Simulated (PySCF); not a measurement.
**B3LYP/6-31G(d) (spherical functions) run of Si2NH7 (SMILES [SiH3]N[SiH3])**

Aim: the energy change on altering one bond length of Si2NH7 at B3LYP/6-31G* (spherical functions), from 2 runs. 

Program for the calculation: PySCF 2.14.0.

1 further run of the same task is left out (set aside as unsound or not needed).

## 1. The system as given

Si2NH7: 10 atoms, total charge 0, spin state singlet. As SMILES, `[SiH3]N[SiH3]`. Geometry: relaxed at PBE0-D4/def2-TZVP.

Bond lengths: Si1–N2 1.726 Å, N2–Si3 1.726 Å, Si1–H4 1.484 Å, Si1–H5 1.490 Å, Si1–H6 1.488 Å, N2–H7 1.011 Å, Si3–H8 1.484 Å, Si3–H9 1.488 Å, Si3–H10 1.490 Å. Some angles: Si1–N2–Si3 128.9°, Si1–N2–H7 115.5°, Si3–N2–H7 115.5°, N2–Si1–H4 107.4°, N2–Si1–H5 112.6°, N2–Si1–H6 110.9°, N2–Si3–H8 107.4°, N2–Si3–H9 110.9°, N2–Si3–H10 112.6°, H4–Si1–H5 109.0°.

## 2. The energy at B3LYP/6-31G(d) (spherical functions)

input.py reads:

```python
from pyscf import gto, dft

molecule = gto.Mole()
molecule.atom = [
    ('Si', (-1.042800, 0.758390, -0.879990)),
    ('N', (0.119990, 0.500410, 0.368670)),
    ('Si', (0.995830, -0.935260, 0.755390)),
    ('H', (-1.373610, -0.567260, -1.458240)),
    ('H', (-0.532280, 1.645360, -1.962590)),
    ('H', (-2.274280, 1.393560, -0.336440)),
    ('H', (0.361990, 1.317290, 0.912940)),
    ('H', (0.403090, -2.042290, -0.034740)),
    ('H', (0.897240, -1.243020, 2.208320)),
    ('H', (2.444830, -0.827180, 0.426680)),
]
molecule.max_memory = 1860
molecule.verbose = 4
molecule.basis = '6-31g*'
molecule.build()

mf = dft.RKS(molecule)
mf.xc = 'b3lyp'
mf.grids.level = 5
mf.conv_tol = 1e-10
mf.kernel()
if not mf.converged:
    mf = mf.newton().run(mf.mo_coeff, mf.mo_occ)

e_final = mf.e_tot
print(f'total energy: {e_final:.8f} hartree')
```

Run with:

```
$ OMP_NUM_THREADS=1 python input.py
```

Output:

```text
PySCF version 2.14.0

[INPUT] num. atoms = 10
[INPUT] num. electrons = 42
[INPUT] charge = 0
[INPUT] spin (= nelec alpha-beta = 2S) = 0
[INPUT] symmetry False subgroup None
[INPUT] Mole.unit = angstrom
[INPUT] Symbol           X                Y                Z      unit          X                Y                Z       unit  Magmom
[INPUT]  1 Si    -1.042800000000   0.758390000000  -0.879990000000 AA   -1.970606402696   1.433149395609  -1.662940092356 Bohr   0.0
[INPUT]  2 N      0.119990000000   0.500410000000   0.368670000000 AA    0.226748237687   0.945637849994   0.696685330343 Bohr   0.0
[INPUT]  3 Si     0.995830000000  -0.935260000000   0.755390000000 AA    1.881845966626  -1.767385255261   1.427480217235 Bohr   0.0
[INPUT]  4 H     -1.373610000000  -0.567260000000  -1.458240000000 AA   -2.595746701964  -1.071966041421  -2.755674223886 Bohr   0.0
[INPUT]  5 H     -0.532280000000   1.645360000000  -1.962590000000 AA   -1.005863421583   3.109279776314  -3.708757594810 Bohr   0.0
[INPUT]  6 H     -2.274280000000   1.393560000000  -0.336440000000 AA   -4.297766330576   2.633446738149  -0.635779457349 Bohr   0.0
[INPUT]  7 H      0.361990000000   1.317290000000   0.912940000000 AA    0.684061959831   2.489317326628   1.725206568160 Bohr   0.0
[INPUT]  8 H      0.403090000000  -2.042290000000  -0.034740000000 AA    0.761729703551  -3.859368766938  -0.065649085567 Bohr   0.0
[INPUT]  9 H      0.897240000000  -1.243020000000   2.208320000000 AA    1.695537868005  -2.348967367357   4.173119995400 Bohr   0.0
[INPUT] 10 H      2.444830000000  -0.827180000000   0.426680000000 AA    4.620059121120  -1.563143655718   0.806308342829 Bohr   0.0

nuclear repulsion = 156.903590448971
number of shells = 36
number of NR pGTOs = 157
number of NR cGTOs = 64
basis = 6-31g*
ecp = {}

******** <class 'pyscf.dft.rks.RKS'> ********
method = RKS
initial guess = minao
damping factor = 0
level_shift factor = 0
DIIS = <class 'pyscf.scf.diis.CDIIS'>
diis_start_cycle = 1
diis_space = 8
diis_damp = 0
SCF conv_tol = 1e-10
SCF conv_tol_grad = None
SCF max_cycles = 50
direct_scf = True
direct_scf_tol = 1e-13
XC library pyscf.dft.libxc version 7.0.0
    S. Lehtola, C. Steigemann, M. J.T. Oliveira, and M. A.L. Marques.,  SoftwareX 7, 1–5 (2018)
XC functionals = b3lyp
    P. J. Stephens, F. J. Devlin, C. F. Chabalowski, and M. J. Frisch.,  J. Phys. Chem. 98, 11623 (1994)
radial grids:
    Treutler-Ahlrichs [JCP 102, 346 (1995); DOI:10.1063/1.469408] (M4) radial grids

becke partition: Becke, JCP 88, 2547 (1988); DOI:10.1063/1.454033
pruning grids: <function nwchem_prune>
grids dens level: 5
symmetrized grids: False
atomic radii adjust function: <function treutler_atomic_radii_adjust>
small_rho_cutoff = 0
Set gradient conv threshold to 1e-05
Initial guess from minao.
tot grids = 294000
init E= -637.861534425039
  HOMO = -0.304918082020234  LUMO = -0.0377799617940373  gap/eV = 7.26920
cycle= 1 E= -637.928519444417  delta_E= -0.067  |g|= 0.457  |ddm|= 2.59
  HOMO = -0.172663506256253  LUMO = 0.0253433275061314  gap/eV = 5.38804
cycle= 2 E= -637.858253341327  delta_E= 0.0703  |g|= 0.709  |ddm|= 0.909
  HOMO = -0.264340439179743  LUMO = 0.00472037162155914  gap/eV = 7.32152
cycle= 3 E= -637.972536927733  delta_E= -0.114  |g|= 0.0479  |ddm|= 0.635
  HOMO = -0.256860918591234  LUMO = 0.00847410702318996  gap/eV = 7.22013
cycle= 4 E= -637.973220681656  delta_E= -0.000684  |g|= 0.00675  |ddm|= 0.0673
  HOMO = -0.258287984248583  LUMO = 0.00767111643854701  gap/eV = 7.23712
cycle= 5 E= -637.973237340601  delta_E= -1.67e-05  |g|= 0.000878  |ddm|= 0.0109
  HOMO = -0.25816423800915  LUMO = 0.00778578256865403  gap/eV = 7.23687
cycle= 6 E= -637.973237679819  delta_E= -3.39e-07  |g|= 9.93e-05  |ddm|= 0.0017
  HOMO = -0.258158203215435  LUMO = 0.00778781188967326  gap/eV = 7.23676
cycle= 7 E= -637.973237683248  delta_E= -3.43e-09  |g|= 1.27e-05  |ddm|= 0.000157
  HOMO = -0.258156398460756  LUMO = 0.00778854481295976  gap/eV = 7.23673
cycle= 8 E= -637.9732376833  delta_E= -5.21e-11  |g|= 3.28e-06  |ddm|= 1.95e-05
  HOMO = -0.25815692382375  LUMO = 0.00778814783710802  gap/eV = 7.23673
Extra cycle  E= -637.9732376833  delta_E=    0  |g|= 2.22e-06  |ddm|= 7.51e-06
converged SCF energy = -637.9732376833
total energy: -637.97323768 hartree
```

Run time: 26 s. Hardware: 1 thread of Intel Xeon at 2.50GHz (Skylake/Cascade Lake), shared host; peak memory 0.34 GiB.

## 3. The distorted shape

run.py reads:

```python
from pyscf import gto, dft

system = gto.Mole()
system.atom = '''
Si  -0.924489   1.127710  -2.623546
N    0.238301   0.869730  -1.374886
Si   1.114141  -0.565940  -0.988166
H   -1.255299  -0.197940  -3.201796
H   -0.413969   2.014680  -3.706146
H   -2.155969   1.762880  -2.079996
H    0.480301   1.686610  -0.830616
H    0.521401  -1.672970  -1.778296
H    0.897240  -1.243020   2.208320
H    2.563141  -0.457860  -1.316876
'''
system.max_memory = 1860
system.basis = '6-31g*'
system.verbose = 3
system.charge = 0
system.build()

myscf = dft.RKS(system, xc='b3lyp')
myscf.grids.level = 5
myscf.conv_tol = 1e-10
myscf.kernel()
if not myscf.converged:
    myscf = myscf.newton().run(myscf.mo_coeff, myscf.mo_occ)

e_final = myscf.e_tot
print(f'total energy: {e_final:.8f} hartree')
```

Run with:

```
$ OMP_NUM_THREADS=1 python run.py
```

Output:

```text
converged SCF energy = -637.816003001428
total energy: -637.81600300 hartree
```

Run time: 34 s. Hardware: 1 thread of Intel Xeon at 2.50GHz (Skylake/Cascade Lake), shared host; peak memory 0.34 GiB.

## 4. What came out

Level: B3LYP/6-31G* (spherical functions).

| quantity | value |
| --- | --- |
| first shape: total energy | -637.97324 Eh |
| first shape: dipole moment | 0.93 D |
| first shape: HOMO energy | -7.02 eV |
| first shape: LUMO energy | 0.21 eV |
| first shape: HOMO–LUMO gap | 7.24 eV |
| distorted shape: total energy | -637.81600 Eh |
| distorted shape: dipole moment | 3.28 D |
| distorted shape: HOMO energy | -5.71 eV |
| distorted shape: LUMO energy | -3.24 eV |
| distorted shape: HOMO–LUMO gap | 2.48 eV |
| energy change with the Si3–H9 bond stretched from 1.488 to 3.275 Å | 4.279 eV |

In words: One bond (distorted shape) is far stretched, which a spin-restricted single reference describes badly; a broken-symmetry solution may lie lower. With the Si3–H9 bond stretched from 1.488 to 3.275 Å the energy rises by 4.28 eV (413 kJ/mol). The first shape isn't relaxed at this level, so the change isn't measured from a minimum. A restricted reference can't describe the breaking bond well at this length. Mulliken charges (first shape) run from -0.82 on N2 to +0.49 on Si1. Mulliken charges (distorted shape) run from -0.80 on N2 to +0.50 on Si1.
